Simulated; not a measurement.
# BH₄NSi: one molecule under many settings

How do the results and run time of BH₄NSi respond when the settings are drawn wide?

The runs use an electronic-structure code, Gaussian basis; the settings change from run to run.

## Step 1: The molecule

The geometry comes from an earlier relaxation with PBE0-D4 in a triple-zeta def2 set; it is a stationary point, not always the lowest conformer.

SMILES `B1N[SiH2]1`, 7 atoms, charge 0, spin multiplicity 1.

Atoms are counted from 1 here; the program's logs count them from 0.

Bond lengths: B1–N2 1.377 Å, B1–Si3 1.929 Å, B1–H4 1.188 Å, N2–Si3 1.756 Å, N2–H5 1.009 Å, Si3–H6 1.485 Å, Si3–H7 1.485 Å. Angles: N2–B1–Si3 61.5°, N2–B1–H4 136.4°, Si3–B1–H4 162.0°, B1–N2–Si3 74.9°, B1–N2–H5 137.5°, Si3–N2–H5 147.6°, B1–Si3–N2 43.6°, B1–Si3–H6 125.2°, B1–Si3–H7 125.2°, N2–Si3–H6 115.1°, N2–Si3–H7 115.1°, H6–Si3–H7 109.6°.

Geometry (Å):

```
B    -0.9696   -0.5420   -0.2765
N     0.0119    0.2336   -0.8524
Si    0.4954    0.0557    0.8264
H    -1.9737   -1.0652   -0.6345
H     0.2167    0.6204   -1.7612
H     0.5166    1.3163    1.6120
H     1.7641   -0.6868    1.0405
```

## Step 2: rPW86-PBE/6-31++G**

This run has density fitting with def2-universal-jkfit, high accuracy, the search for lower states set to full.

File in.yaml:

```yaml
crystal:
  periodic: [false, false, false]
  atoms:
    - {symbol: B, position_ang: [-0.969556, -0.542007, -0.276497]}
    - {symbol: N, position_ang: [0.011943, 0.233586, -0.852387]}
    - {symbol: Si, position_ang: [0.495361, 0.055668, 0.826435]}
    - {symbol: H, position_ang: [-1.973670, -1.065227, -0.634500]}
    - {symbol: H, position_ang: [0.216656, 0.620375, -1.761158]}
    - {symbol: H, position_ang: [0.516608, 1.316260, 1.611976]}
    - {symbol: H, position_ang: [1.764057, -0.686756, 1.040530]}
basis:
  gaussian: {orbitals: "6-31++G**", fitting: {mean_field: def2-universal-jkfit}}
hamiltonian: {xc: {name: rPW86-PBE}}
accuracy: high
scf: {lower_state_search: full}
output: {forces: true}
```

On the command line:

```bash
$ dft run in.yaml --threads 2 --pin off --events-out ev --progress --plain --max-ram 4352MiB
```

Standard output:

```text
Functional definition: rPW86-PBE
  name "rPW86-PBE"
  cite "Murray, Lee & Langreth, J. Chem. Theory Comput. 5, 2754 (2009) doi:10.1021/ct900365q"
  cite "Perdew, Burke & Ernzerhof, Phys. Rev. Lett. 77, 3865 (1996) doi:10.1103/PhysRevLett.77.3865"
  parent pbe
  exchange = rpw86_x
  correlation = pbe_c
352 factors; integrals over basis functions are off by at most 3.4e-1 eV
mean field evaluation 1: about -10108.8344 eV, gradient 7.5e1 eV
mean field evaluation 2: about -10108.8330 eV, gradient 7.5e1 eV
mean field evaluation 4: about -10120.2989 eV, gradient 2.0e1 eV
mean field evaluation 8: about -10121.5918 eV, gradient 2.1e-1 eV
mean field evaluation 16: about -10121.5922 eV, gradient 3.0e-6 eV
mean field evaluation 32: about -10078.9970 eV, gradient 4.0e1 eV
mean field -10121.59219034 eV, -371.9616523333 hartree, gradient 3.0e-9 eV, S^2 0.000000; 0 other end points of the search recorded, 0 dependent functions left out
the calculation of the forces begins
reference -10121.59220728 eV, -371.9616529559 hartree; 15, 15 occupied and 70, 70 virtual orbitals, 352 factors
Total energy: -10121.59220728 eV, -371.9616529559 hartree
Atom 0 at    -0.969556    -0.542007    -0.276497 Å, force    -0.536081    -0.356101     0.078019 eV/Å
Atom 1 at     0.011943     0.233586    -0.852387 Å, force     0.053211     0.209330    -0.617649 eV/Å
Atom 2 at     0.495361     0.055668     0.826435 Å, force     0.268453    -0.091893     0.908149 eV/Å
Atom 3 at    -1.973670    -1.065227    -0.634500 Å, force    -0.070989    -0.040141    -0.014267 eV/Å
Atom 4 at     0.216656     0.620375    -1.761158 Å, force     0.110469     0.197348    -0.450608 eV/Å
Atom 5 at     0.516608     1.316260     1.611976 Å, force     0.013540     0.159406     0.082064 eV/Å
Atom 6 at     1.764057    -0.686756     1.040530 Å, force     0.161397    -0.077949     0.014293 eV/Å
Dipole moment:     0.098190     0.119129    -0.203198 e Å
```

Run time: 8 s. Hardware: 2 threads of Arm Neoverse V1, shared host.

Largest force 0.951 eV/Å, dipole 1.23 D.

## Step 3: B2GP-PLYP/6-31G

Options: a grid of angular degree 23, high accuracy.

in.yaml, as its differences from that of step 2:

```diff
@@ -11,6 +11,4 @@
 basis:
-  gaussian: {orbitals: "6-31++G**", fitting: {mean_field: def2-universal-jkfit}}
-hamiltonian: {xc: {name: rPW86-PBE}}
+  gaussian: {orbitals: 6-31G, final_grid: {core_spheres: 8, valence_spheres: 7, degree: 23}}
+hamiltonian: {xc: {name: B2GP-PLYP}}
 accuracy: high
-scf: {lower_state_search: full}
-output: {forces: true}
```

Launched as before.

Standard output, cut to the lines that bear on the results:

```text
Functional definition: B2GP-PLYP
  name "B2GP-PLYP"
  cite "Karton, Tarnopolsky, Lamère, Schatz & Martin, J. Phys. Chem. A 112, 12868 (2008) doi:10.1021/jp801805p"
  cite "Becke, Phys. Rev. A 38, 3098 (1988) doi:10.1103/PhysRevA.38.3098"
  cite "Lee, Yang & Parr, Phys. Rev. B 37, 785 (1988) doi:10.1103/PhysRevB.37.785"
[...]
1001 factors; integrals over basis functions are off by at most 3.5e-9 eV
[...]
mean field -10094.44522870 eV, -370.9640198940 hartree, gradient 1.6e-8 eV, S^2 0.000000; 0 other end points of the search recorded, 0 dependent functions left out
7 core orbitals not correlated: weight in the atoms' cores, before any rotation towards them, 1.000 or more for the frozen orbitals, at most 0.000 for the correlated occupied ones
reference -10094.44524250 eV, -370.9640204012 hartree; 8, 8 occupied and 24, 24 virtual orbitals, 1001 factors
second order -7.13683112 eV of doubles, -0.00000000 eV of singles
Total energy: -10097.01450170 eV, -371.0584389354 hartree
```

Run time: 0.65 s. Hardware: 2 threads of Arm Neoverse V1, shared host.

## Step 4: wB97/aug-cc-pVTZ

Options: atoms shaken by 0.15 Å.

File in.yaml:

```yaml
crystal:
  periodic: [false, false, false]
  atoms:
    - {symbol: B, position_ang: [-0.893426, -0.525266, -0.424102]}
    - {symbol: N, position_ang: [0.107031, 0.226093, -0.825567]}
    - {symbol: Si, position_ang: [0.491241, -0.204294, 0.762297]}
    - {symbol: H, position_ang: [-2.036720, -1.251802, -0.442391]}
    - {symbol: H, position_ang: [0.145403, 1.023038, -1.492517]}
    - {symbol: H, position_ang: [0.670815, 1.279886, 1.674498]}
    - {symbol: H, position_ang: [1.756076, -0.630349, 0.865438]}
basis:
  gaussian: {orbitals: aug-cc-pVTZ}
hamiltonian: {xc: {name: wB97}}
output: {forces: true}
```

The command is unchanged.

Standard output, cut to the lines that bear on the results:

```text
Functional definition: wB97
  name "wB97"
  cite "Chai & Head-Gordon, J. Chem. Phys. 128, 084106 (2008) doi:10.1063/1.2834918"
  cite "Becke, J. Chem. Phys. 107, 8554 (1997) doi:10.1063/1.475007"
[...]
  # The coefficients of nought are those of the uniform gas.
[...]
      + integral(e_c_pw_opposite_spin*poly(b97_u_opposite, 1, cos1, cos2, cos3, cos4))
1030 factors; their error is unknown
553 factors; integrals over basis functions are off by at most 3.2e-5 eV
[...]
mean field -10107.33710808 eV, -371.4377877229 hartree, gradient 2.9e-5 eV, S^2 0.000000; 0 other end points of the search recorded, 0 dependent functions left out
[...]
reference -10107.33709001 eV, -371.4377870587 hartree; 15, 15 occupied and 219, 219 virtual orbitals, 1030 factors
Total energy: -10107.33709001 eV, -371.4377870587 hartree
Atom 0 at    -0.893426    -0.525266    -0.424102 Å, force    -5.276399    -4.627786     1.428508 eV/Å
Atom 1 at     0.107031     0.226093    -0.825567 Å, force     0.617246     4.032115    -4.282812 eV/Å
Atom 2 at     0.491241    -0.204294     0.762297 Å, force    -0.434477     3.817837     4.050430 eV/Å
Atom 3 at    -2.036720    -1.251802    -0.442391 Å, force     2.120576     1.984755    -0.788537 eV/Å
Atom 4 at     0.145403     1.023038    -1.492517 Å, force     0.363516    -1.269264     0.461781 eV/Å
Atom 5 at     0.670815     1.279886     1.674498 Å, force    -0.694057    -2.254376    -1.116382 eV/Å
Atom 6 at     1.756076    -0.630349     0.865438 Å, force     3.303594    -1.683281     0.247013 eV/Å
Dipole moment:    -0.025225     0.066134    -0.291813 e Å
```

Wall time 9.5 s (2 threads of Arm Neoverse V1, shared host); peak memory 0.47 GiB.

Largest force 7.162 eV/Å, dipole 1.44 D.

## Step 5: B97/def2-TZVP

This run has density fitting with def2-universal-jkfit, high accuracy.

File in.yaml:

```yaml
crystal:
  periodic: [false, false, false]
  atoms:
    - {symbol: B, position_ang: [-0.969556, -0.542007, -0.276497]}
    - {symbol: N, position_ang: [0.011943, 0.233586, -0.852387]}
    - {symbol: Si, position_ang: [0.495361, 0.055668, 0.826435]}
    - {symbol: H, position_ang: [-1.973670, -1.065227, -0.634500]}
    - {symbol: H, position_ang: [0.216656, 0.620375, -1.761158]}
    - {symbol: H, position_ang: [0.516608, 1.316260, 1.611976]}
    - {symbol: H, position_ang: [1.764057, -0.686756, 1.040530]}
basis:
  gaussian: {orbitals: def2-TZVP, fitting: {mean_field: def2-universal-jkfit}}
hamiltonian: {xc: {name: B97}}
accuracy: high
output: {forces: true}
```

The command is unchanged.

Standard output, cut to the lines that bear on the results:

```text
Functional definition: B97
  name "B97"
  cite "Becke, J. Chem. Phys. 107, 8554 (1997) doi:10.1063/1.475007"
[...]
      + integral(e_c_pw_opposite_spin*poly(b97_u_opposite, cos0, cos1, cos2))
352 factors; integrals over basis functions are off by at most 6.2e-1 eV
[...]
mean field -10108.18805853 eV, -371.4690595750 hartree, gradient 4.2e-8 eV, S^2 0.000000; 0 other end points of the search recorded, 0 dependent functions left out
[...]
reference -10108.18806090 eV, -371.4690596622 hartree; 15, 15 occupied and 108, 108 virtual orbitals, 352 factors
Total energy: -10108.18806090 eV, -371.4690596622 hartree
Atom 0 at    -0.969556    -0.542007    -0.276497 Å, force    -0.258869    -0.150778    -0.036488 eV/Å
Atom 1 at     0.011943     0.233586    -0.852387 Å, force     0.052298     0.059578    -0.094772 eV/Å
Atom 2 at     0.495361     0.055668     0.826435 Å, force     0.166697     0.042835     0.213814 eV/Å
Atom 3 at    -1.973670    -1.065227    -0.634500 Å, force     0.020024     0.011834     0.002229 eV/Å
Atom 4 at     0.216656     0.620375    -1.761158 Å, force     0.019381     0.036604    -0.086060 eV/Å
Atom 5 at     0.516608     1.316260     1.611976 Å, force     0.008516    -0.013362    -0.003135 eV/Å
Atom 6 at     1.764057    -0.686756     1.040530 Å, force    -0.008046     0.013289     0.004412 eV/Å
Dipole moment:     0.102697     0.123585    -0.208974 e Å
```

It took 12 s on 2 threads of Arm Neoverse V1, shared host.

Largest force 0.302 eV/Å, dipole 1.27 D.

## Step 6: B3LYP5/def2-SVP

This run has relativity set to scalar.

in.yaml, as its differences from that of step 5:

```diff
@@ -11,5 +11,4 @@
 basis:
-  gaussian: {orbitals: def2-TZVP, fitting: {mean_field: def2-universal-jkfit}}
-hamiltonian: {xc: {name: B97}}
-accuracy: high
+  gaussian: {orbitals: def2-SVP}
+hamiltonian: {xc: {name: B3LYP5}, pseudopotentials: {relativity: scalar}}
 output: {forces: true}
```

The command is unchanged.

Standard output, cut to the lines that bear on the results:

```text
Functional definition: B3LYP5
  name "B3LYP5"
  cite "Stephens, Devlin, Chabalowski & Frisch, J. Phys. Chem. 98, 11623 (1994) doi:10.1021/j100096a001"
  cite "Becke, Phys. Rev. A 38, 3098 (1988) doi:10.1103/PhysRevA.38.3098"
  cite "Lee, Yang & Parr, Phys. Rev. B 37, 785 (1988) doi:10.1103/PhysRevB.37.785"
  cite "Vosko, Wilk & Nusair, Can. J. Phys. 58, 1200 (1980) doi:10.1139/p80-159"
[...]
658 factors; integrals over basis functions are off by at most 1.2e-3 eV
[...]
mean field -10117.95808139 eV, -371.8281012929 hartree, gradient 1.7e-5 eV, S^2 0.000000; 0 other end points of the search recorded, 0 dependent functions left out
[...]
reference -10117.95830903 eV, -371.8281096586 hartree; 15, 15 occupied and 51, 51 virtual orbitals, 658 factors
Total energy: -10117.95830903 eV, -371.8281096586 hartree
Relativity: scalar
Atom 0 at    -0.969556    -0.542007    -0.276497 Å, force    -0.020816     0.001033    -0.048934 eV/Å
Atom 1 at     0.011943     0.233586    -0.852387 Å, force    -0.138614    -0.022450    -0.224018 eV/Å
Atom 2 at     0.495361     0.055668     0.826435 Å, force     0.212644    -0.040000     0.604439 eV/Å
Atom 3 at    -1.973670    -1.065227    -0.634500 Å, force    -0.232179    -0.128661    -0.055874 eV/Å
Atom 4 at     0.216656     0.620375    -1.761158 Å, force     0.069142     0.145193    -0.358026 eV/Å
Atom 5 at     0.516608     1.316260     1.611976 Å, force     0.014540     0.087238     0.059722 eV/Å
Atom 6 at     1.764057    -0.686756     1.040530 Å, force     0.095284    -0.042353     0.022692 eV/Å
Dipole moment:     0.108094     0.129804    -0.218990 e Å
```

Wall time 0.9 s (2 threads of Arm Neoverse V1, shared host).

Largest force 0.642 eV/Å, dipole 1.33 D.

[end of part 1 of 2]
